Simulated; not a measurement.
# C₃H₈FN: single points with varied inputs, part 2 of 2

Gaussian basis; the settings change from run to run.

## 7. B3LYP/def2-TZVPD

File in.yaml:

```yaml
crystal:
  periodic: [false, false, false]
  atoms:
    - {symbol: N, position_ang: [-0.793702, 1.408049, 1.271347]}
    - {symbol: C, position_ang: [-0.325432, 0.827974, 0.023731]}
    - {symbol: C, position_ang: [0.106094, -0.610803, 0.241157]}
    - {symbol: C, position_ang: [0.546338, -1.268609, -1.041055]}
    - {symbol: F, position_ang: [0.962153, -2.566074, -0.796766]}
    - {symbol: H, position_ang: [-0.040185, 1.444816, 1.947420]}
    - {symbol: H, position_ang: [-1.107977, 2.359323, 1.129097]}
    - {symbol: H, position_ang: [0.502959, 1.387180, -0.442056]}
    - {symbol: H, position_ang: [-1.156524, 0.852631, -0.689496]}
    - {symbol: H, position_ang: [0.935874, -0.645212, 0.956226]}
    - {symbol: H, position_ang: [-0.722009, -1.173582, 0.679815]}
    - {symbol: H, position_ang: [1.386094, -0.734652, -1.498626]}
    - {symbol: H, position_ang: [-0.273382, -1.315840, -1.765893]}
basis:
  gaussian: {orbitals: def2-TZVPD}
hamiltonian: {xc: {name: B3LYP}}
output: {forces: true}
```

Launch:

```console
dft run in.yaml --threads 4 --pin off --events-out ev --progress --plain --max-ram 10444MiB
```

The log of the run (excerpt; [...] marks lines left out):

```text
Functional definition: B3LYP
  name "B3LYP"
  cite "Stephens, Devlin, Chabalowski & Frisch, J. Phys. Chem. 98, 11623 (1994) doi:10.1021/j100096a001"
  cite "Becke, Phys. Rev. A 38, 3098 (1988) doi:10.1103/PhysRevA.38.3098"
  cite "Lee, Yang & Parr, Phys. Rev. B 37, 785 (1988) doi:10.1103/PhysRevB.37.785"
  cite "Vosko, Wilk & Nusair, Can. J. Phys. 58, 1200 (1980) doi:10.1139/p80-159"
[...]
1306 factors; their error is unknown
[...]
mean field -7451.58231783 eV, -273.8405993164 hartree, gradient 1.6e-5 eV, S^2 0.000000; 0 other end points of the search recorded, 0 dependent functions left out
[...]
reference -7451.58262479 eV, -273.8406105969 hartree; 21, 21 occupied and 239, 239 virtual orbitals, 1306 factors
Total energy: -7451.58262479 eV, -273.8406105969 hartree
Atom 0 at    -0.793702     1.408049     1.271347 Å, force    -0.047879     0.141327     0.167502 eV/Å
[...]
Atom 3 at     0.546338    -1.268609    -1.041055 Å, force    -0.084547     0.357441    -0.261995 eV/Å
Atom 4 at     0.962153    -2.566074    -0.796766 Å, force     0.147984    -0.450326     0.056922 eV/Å
Atom 5 at    -0.040185     1.444816     1.947420 Å, force     0.014342     0.014218     0.085460 eV/Å
Atom 6 at    -1.107977     2.359323     1.129097 Å, force    -0.048134     0.063590     0.031531 eV/Å
Atom 7 at     0.502959     1.387180    -0.442056 Å, force    -0.035179     0.001829     0.027326 eV/Å
Atom 8 at    -1.156524     0.852631    -0.689496 Å, force     0.023395     0.017084     0.022394 eV/Å
Atom 9 at     0.935874    -0.645212     0.956226 Å, force    -0.023979    -0.004501    -0.005871 eV/Å
Atom 10 at    -0.722009    -1.173582     0.679815 Å, force     0.027693     0.003690    -0.005439 eV/Å
Atom 11 at     1.386094    -0.734652    -1.498626 Å, force    -0.023930    -0.037854     0.002788 eV/Å
Atom 12 at    -0.273382    -1.315840    -1.765893 Å, force     0.039160    -0.014917     0.010458 eV/Å
Dipole moment:     0.051027     0.544096    -0.091409 e Å
```

Run time: 2.6 s. Hardware: 4 threads of INTEL XEON PLATINUM 8581C at 2.30GHz, shared host; peak memory 0.71 GiB.

Largest force 0.477 eV/Å, dipole 2.66 D.

## 8. wB97M-V/ANO-RCC-VTZP

Changes to in.yaml since step 7:

```diff
@@ -17,4 +17,4 @@
 basis:
-  gaussian: {orbitals: def2-TZVPD}
-hamiltonian: {xc: {name: B3LYP}}
+  gaussian: {orbitals: ANO-RCC-VTZP}
+hamiltonian: {xc: {name: wB97M-V}}
 output: {forces: true}
```

Launched as before.

The log of the run (excerpt; [...] marks lines left out):

```text
Functional definition: wB97M-V
  name "wB97M-V"
  cite "Mardirossian & Head-Gordon, J. Chem. Phys. 144, 214110 (2016) doi:10.1063/1.4952647"
  cite "Becke, J. Chem. Phys. 107, 8554 (1997) doi:10.1063/1.475007"
  cite "Vydrov & Van Voorhis, J. Chem. Phys. 133, 244103 (2010) doi:10.1063/1.3521275"
  # Of w^i u^j: cxij and so on, Table III.
[...]
  gx(w, u) = 1 - cx + cx01*u + cx10*w
  gss(w, u) = css00 + css04*u^4 + css10*w + css20*w^2 + css43*w^4*u^3
  gos(w, u) = cos00 + cos10*w + (cos20 + cos21*u)*w^2 + (cos60 + cos61*u)*w^6
[...]
      + integral(e_c_pw_mod_opposite_spin*gos(b97_w_opposite, b97_u_opposite)) + vv10(b, c)
1559 factors; their error is unknown
457 factors; integrals over basis functions are off by at most 6.2e-6 eV
[...]
Atom 3 at     0.546338    -1.268609    -1.041055 Å, force    -0.071338     0.321811    -0.275046 eV/Å
Atom 4 at     0.962153    -2.566074    -0.796766 Å, force     0.081822    -0.262188     0.061680 eV/Å
Atom 5 at    -0.040185     1.444816     1.947420 Å, force    -0.034824     0.009563    -0.017110 eV/Å
Atom 6 at    -1.107977     2.359323     1.129097 Å, force     0.013639    -0.041579     0.022567 eV/Å
Atom 7 at     0.502959     1.387180    -0.442056 Å, force    -0.089833    -0.056565     0.067533 eV/Å
Atom 8 at    -1.156524     0.852631    -0.689496 Å, force     0.076627    -0.008188     0.067698 eV/Å
Atom 9 at     0.935874    -0.645212     0.956226 Å, force    -0.070225     0.005747    -0.058400 eV/Å
Atom 10 at    -0.722009    -1.173582     0.679815 Å, force     0.072726     0.047681    -0.042820 eV/Å
Atom 11 at     1.386094    -0.734652    -1.498626 Å, force    -0.081633    -0.061694     0.047684 eV/Å
Atom 12 at    -0.273382    -1.315840    -1.765893 Å, force     0.085574    -0.003145     0.072974 eV/Å
Dipole moment:     0.046754     0.548186    -0.086478 e Å
```

Wall time 13 s (4 threads of INTEL XEON PLATINUM 8581C at 2.30GHz, shared host); peak memory 1.3 GiB.

Largest force 0.429 eV/Å, dipole 2.68 D.

## 9. SPW92/6-31++G**

Changes to in.yaml since step 8:

```diff
@@ -17,4 +17,3 @@
 basis:
-  gaussian: {orbitals: ANO-RCC-VTZP}
-hamiltonian: {xc: {name: wB97M-V}}
-output: {forces: true}
+  gaussian: {orbitals: "6-31++G**"}
+hamiltonian: {xc: {name: SPW92}}
```

The command is unchanged.

The log of the run:

```text
Functional definition: SPW92
  name "SPW92"
  cite "Dirac, Proc. Camb. Phil. Soc. 26, 376 (1930) doi:10.1017/S0305004100016108"
  cite "Slater, Phys. Rev. 81, 385 (1951) doi:10.1103/PhysRev.81.385"
  cite "Perdew & Wang, Phys. Rev. B 45, 13244 (1992) doi:10.1103/PhysRevB.45.13244"
  exchange = slater_x
  correlation = pw_c
1436 factors; their error is unknown
mean field evaluation 1: about -7369.8702 eV, gradient 8.9e1 eV
mean field evaluation 2: about -7292.5588 eV, gradient 1.7e2 eV
mean field evaluation 4: about -7387.9442 eV, gradient 1.7e1 eV
mean field evaluation 8: about -7388.5483 eV, gradient 1.5e-1 eV
mean field evaluation 16: about -7388.4708 eV, gradient 6.3e-4 eV
mean field -7388.47078540 eV, -271.5212932779 hartree, gradient 7.9e-5 eV, S^2 0.000000; 0 other end points of the search recorded, 0 dependent functions left out
reference -7388.47087159 eV, -271.5212964455 hartree; 21, 21 occupied and 122, 122 virtual orbitals, 1436 factors
Total energy: -7388.47087159 eV, -271.5212964455 hartree
```

It took 0.45 s on 4 threads of INTEL XEON PLATINUM 8581C at 2.30GHz, shared host.

## 10. wB97X/def2-TZVP

Changes to in.yaml since step 9:

```diff
@@ -17,3 +17,4 @@
 basis:
-  gaussian: {orbitals: "6-31++G**"}
-hamiltonian: {xc: {name: SPW92}}
+  gaussian: {orbitals: def2-TZVP}
+hamiltonian: {xc: {name: wB97X}}
+output: {forces: true}
```

The command is unchanged.

The log of the run (excerpt; [...] marks lines left out):

```text
Functional definition: wB97X
  name "wB97X"
  cite "Chai & Head-Gordon, J. Chem. Phys. 128, 084106 (2008) doi:10.1063/1.2834918"
  cite "Becke, J. Chem. Phys. 107, 8554 (1997) doi:10.1063/1.475007"
[...]
  # The coefficients of nought are those of the uniform gas.
[...]
      + exact_x_lr(omega)
[...]
      + integral(e_c_pw_opposite_spin*poly(b97_u_opposite, 1, cos1, cos2, cos3, cos4))
1203 factors; their error is unknown
342 factors; integrals over basis functions are off by at most 9.4e-6 eV
[...]
mean field -7449.50119821 eV, -273.7641195808 hartree, gradient 5.8e-5 eV, S^2 0.000000; 0 other end points of the search recorded, 0 dependent functions left out
[...]
reference -7449.50116625 eV, -273.7641184066 hartree; 21, 21 occupied and 182, 182 virtual orbitals, 1203 factors
Total energy: -7449.50116625 eV, -273.7641184066 hartree
[...]
Atom 3 at     0.546338    -1.268609    -1.041055 Å, force    -0.037522     0.165871    -0.159334 eV/Å
Atom 4 at     0.962153    -2.566074    -0.796766 Å, force     0.055510    -0.175383     0.040404 eV/Å
Atom 5 at    -0.040185     1.444816     1.947420 Å, force    -0.037880    -0.012407    -0.011452 eV/Å
Atom 6 at    -1.107977     2.359323     1.129097 Å, force    -0.006641    -0.047925     0.016063 eV/Å
Atom 7 at     0.502959     1.387180    -0.442056 Å, force    -0.032615    -0.007869     0.043189 eV/Å
Atom 8 at    -1.156524     0.852631    -0.689496 Å, force     0.020059    -0.004203     0.019401 eV/Å
Atom 9 at     0.935874    -0.645212     0.956226 Å, force    -0.022135     0.000205    -0.019057 eV/Å
Atom 10 at    -0.722009    -1.173582     0.679815 Å, force     0.022041     0.011686    -0.015417 eV/Å
Atom 11 at     1.386094    -0.734652    -1.498626 Å, force    -0.012463    -0.015694     0.014876 eV/Å
Atom 12 at    -0.273382    -1.315840    -1.765893 Å, force     0.017085    -0.004556     0.019100 eV/Å
Dipole moment:     0.062790     0.556949    -0.088227 e Å
```

Run time: 3.4 s. Hardware: 4 threads of INTEL XEON PLATINUM 8581C at 2.30GHz, shared host; peak memory 0.59 GiB.

Largest force 0.233 eV/Å, dipole 2.73 D.

## 11. All runs side by side

```csv
level,charge,multiplicity,geometry,functions,energy (eV),time
CCSD/6-31++G**,0,1,relaxed,143,-7429.172,7 s
HSE06/def2-mTZVPP,0,1,relaxed,145,-7442.466,0.8 s
B2PLYP/def2-SVPD,-1,2,shaken,167,-7431.135,3 s
r2SCAN0/6-31G*,0,1,relaxed,91,-7443.066,1.4 s
BHLYP/def2-TZVPP,0,3,shaken,267,-7422.221,27 s
B3LYP/def2-TZVPD,0,1,relaxed,260,-7451.583,2.6 s
wB97M-V/ANO-RCC-VTZP,0,1,relaxed,262,-7452.839,13 s
SPW92/6-31++G**,0,1,relaxed,143,-7388.471,0.45 s
wB97X/def2-TZVP,0,1,relaxed,203,-7449.501,3.4 s
```

## 12. Results

The summary covers parts 1 to 2.

| quantity | value |
| --- | --- |
| runs | 9 |
| quickest | SPW92/6-31++G**, 0.45 s |
| slowest | BHLYP/def2-TZVPP, 27 s |
| spread of total energies, same state and geometry | 64.4 eV |
| dipole, same state and geometry | 2.66 to 2.73 D |

In words: Run time spans a factor of 60, from SPW92/6-31++G** to BHLYP/def2-TZVPP. The jobs differ in tasks and options as well as level. The totals spread over 64 eV; they can't be compared across methods or bases. At the PBE0-D4/def2-TZVP geometry and in the same state, runs without warnings or point charges leave forces up to 0.48 eV/Å (B3LYP/def2-TZVPD). At that geometry and state the dipole changes by 2 % between the lowest and highest value.

Hardware used for the timed runs behind this: 4 threads of Intel Xeon Platinum 8581C. The machines were shared, and the program was a development build.
